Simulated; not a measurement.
Results of r²SCAN-D4 (plane waves, PAW) for zinc-blende HgS (metastable phase).

Numerical settings: plane-wave cutoff 500 eV, 12×12×12 k mesh, Fermi–Dirac smearing 0.05 eV, scalar-relativistic PAW data made under PBE.

Computed at the level's own relaxed cell.

Problem. Give the computed volume per atom and equilibrium lattice constant a.

Solution. 
* **volume per atom**: 25.76 Å³/atom
* **equilibrium lattice constant a**: 5.906 Å

The run finds no gap.

Measured, for comparison: equilibrium volume per atom 24.91 Å³/atom, lattice constant a 5.841 Å (295 K, not corrected to a static lattice; as tabulated in Cardona et al. (2009), arXiv:0908.2634). Computed (rounded) less measured: equilibrium volume per atom +3.4 %, lattice constant a +1.1 %.

Spin–orbit coupling is not included; it can shift volumes and moduli of such heavy elements.

The computed numbers hold no vibrational or temperature effects.
